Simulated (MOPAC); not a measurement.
Job for MOPAC: PM7 on CH5N (SMILES CN).

```
PM7 1SCF PRECISE CHARGE=0 THREADS=1
CH5N

C     -0.30995195 1    -0.92554851 1     4.07278496 1
N      0.08051129 1     0.42391486 1     3.66794476 1
H      0.41379844 1    -1.64020135 1     3.67821900 1
H     -1.27671264 1    -1.16608155 1     3.62803360 1
H     -0.38553340 1    -1.08014144 1     5.15668798 1
H      0.98559162 1     0.67085555 1     4.04930837 1
H     -0.58327029 1     1.11107280 1     4.00382584 1
```

The log:

```
*******************************************************************************
 **                                                                           **
 **                              MOPAC v23.2.5                                **
 **                                                                           **
 *******************************************************************************
 ** MOPAC's Digital Object Identifier: https://doi.org/10.5281/zenodo.6511958 **
 **                                                                           **
 ** Please cite the open-source release paper for use of this MOPAC version:  **
 ** J. E. Moussa and J. J. P. Stewart (2026)                                  **
 ** MOPAC: An open-source semiempirical molecular orbital program             **
 ** J. Open Source Softw., 11(119), 8025, https://doi.org/10.21105/joss.08025 **
 *******************************************************************************

                              PM7 CALCULATION RESULTS

 *******************************************************************************
 *  PM7        - The PM7 Hamiltonian to be used
 *
 *
 *
 *                 CHARGE ON SYSTEM = 0
 *
 *
 *
 *  PRECISE    - TIGHTER CRITERIA TO BE USED
 *  1SCF       - DO 1 SCF AND THEN STOP
 *  THREADS=1  - MULTI-THREADING NOT USED
 *  T=         - A TIME OF 172800.0 SECONDS REQUESTED
 *  DUMP=N     - RESTART FILE WRITTEN EVERY 7200.0 SECONDS REQUESTED
 *******************************************************************************
PM7 1SCF PRECISE CHARGE=0 THREADS=1
 CH5N

   ATOM   CHEMICAL          X               Y               Z
  NUMBER   SYMBOL      (ANGSTROMS)     (ANGSTROMS)     (ANGSTROMS)

     1       C         -0.30995195  *  -0.92554851  *   4.07278496  *
     2       N          0.08051129  *   0.42391486  *   3.66794476  *
     3       H          0.41379844  *  -1.64020135  *   3.67821900  *
     4       H         -1.27671264  *  -1.16608155  *   3.62803360  *
     5       H         -0.38553340  *  -1.08014144  *   5.15668798  *
     6       H          0.98559162  *   0.67085555  *   4.04930837  *
     7       H         -0.58327029  *   1.11107280  *   4.00382584  *



          CARTESIAN COORDINATES

    NO.       ATOM           X           Y           Z

     1         C         -0.3100     -0.9255      4.0728
     2         N          0.0805      0.4239      3.6679
     3         H          0.4138     -1.6402      3.6782
     4         H         -1.2767     -1.1661      3.6280
     5         H         -0.3855     -1.0801      5.1567
     6         H          0.9856      0.6709      4.0493
     7         H         -0.5833      1.1111      4.0038

 General Reference for PM7:
 "Optimization of Parameters for Semiempirical Methods VI: More Modifications to the
 NDDO Approximations and Re-optimization of Parameters", J. J. P. Stewart, J. Mol. Mod., 1:32, 19 (2013)
 https://link.springer.com/article/10.1007/s00894-012-1667-x

           Empirical Formula: C H5 N  =     7 atoms



      MOLECULAR POINT GROUP   :   Cs


      RHF CALCULATION, NO. OF DOUBLY OCCUPIED LEVELS = 7


 -------------------------------------------------------------------------------
 PM7 1SCF PRECISE CHARGE=0 THREADS=1
 CH5N



     1SCF WAS SPECIFIED, SO BFGS WAS NOT USED
     SCF FIELD WAS ACHIEVED


                              PM7 CALCULATION
                                                       MOPAC v23.2.5 Linux




          FINAL HEAT OF FORMATION =         -3.14318 KCAL/MOL =     -13.15105 KJ/MOL


          COSMO AREA              =         70.80 SQUARE ANGSTROMS
          COSMO VOLUME            =         51.37 CUBIC ANGSTROMS

          IONIZATION POTENTIAL    =          9.532520 EV
          HOMO LUMO ENERGIES (EV) =         -9.533  3.630
          NO. OF FILLED LEVELS    =          7
          MOLECULAR WEIGHT        =         31.0572         POINT GROUP:  Cs

          MOLECULAR DIMENSIONS (Angstroms)

            Atom       Atom       Distance
            H     6    H     4     2.94446
            H     7    H     3     2.77052
            N     2    H     5     1.71545


          SCF CALCULATIONS        =          1





   ATOM   CHEMICAL          X               Y               Z
  NUMBER   SYMBOL      (ANGSTROMS)     (ANGSTROMS)     (ANGSTROMS)

     1       C         -0.30995195  *  -0.92554851  *   4.07278496  *
     2       N          0.08051129  *   0.42391486  *   3.66794476  *
     3       H          0.41379844  *  -1.64020135  *   3.67821900  *
     4       H         -1.27671264  *  -1.16608155  *   3.62803360  *
     5       H         -0.38553340  *  -1.08014144  *   5.15668798  *
     6       H          0.98559162  *   0.67085555  *   4.04930837  *
     7       H         -0.58327029  *   1.11107280  *   4.00382584  *

                             CARTESIAN COORDINATES

   1    C       -0.309951950    -0.925548510     4.072784960
   2    N        0.080511290     0.423914860     3.667944760
   3    H        0.413798440    -1.640201350     3.678219000
   4    H       -1.276712640    -1.166081550     3.628033600
   5    H       -0.385533400    -1.080141440     5.156687980
   6    H        0.985591620     0.670855550     4.049308370
   7    H       -0.583270290     1.111072800     4.003825840


           Empirical Formula: C H5 N  =     7 atoms



      MOLECULAR POINT GROUP   :   Cs


                  EIGENVALUES
 -35.38477 -23.79886 -17.05431 -15.60485 -14.22921 -12.74538  -9.53252   3.63024
   5.34262   5.47848   6.07442   6.63296   6.98135


              NET ATOMIC CHARGES AND DIPOLE CONTRIBUTIONS

  ATOM NO.   TYPE          CHARGE      No. of ELECS.   s-Pop       p-Pop
    1          C          -0.274533        4.2745     1.05230     3.22224
    2          N          -0.609098        5.6091     1.64335     3.96575
    3          H           0.147122        0.8529     0.85288
    4          H           0.147139        0.8529     0.85286
    5          H           0.111673        0.8883     0.88833
    6          H           0.238850        0.7611     0.76115
    7          H           0.238846        0.7612     0.76115
 DIPOLE           X         Y         Z       TOTAL
 POINT-CHG.    -0.182    -0.538     1.067     1.208
 HYBRID         0.045     0.263     0.977     1.013
 SUM           -0.137    -0.276     2.044     2.067


          ATOMIC ORBITAL ELECTRON POPULATIONS

     Atom    s        px        py        pz
    1  C   1.05230   1.16065   0.94332   1.11826
    2  N   1.64335   1.18616   1.10644   1.67315
    3  H   0.85288
    4  H   0.85286
    5  H   0.88833
    6  H   0.76115
    7  H   0.76115

 **********************
 *                    *
 * JOB ENDED NORMALLY *
 *                    *
 **********************




 == MOPAC DONE ==
```

The run finished.

Cost: very roughly 0.020 core-seconds.
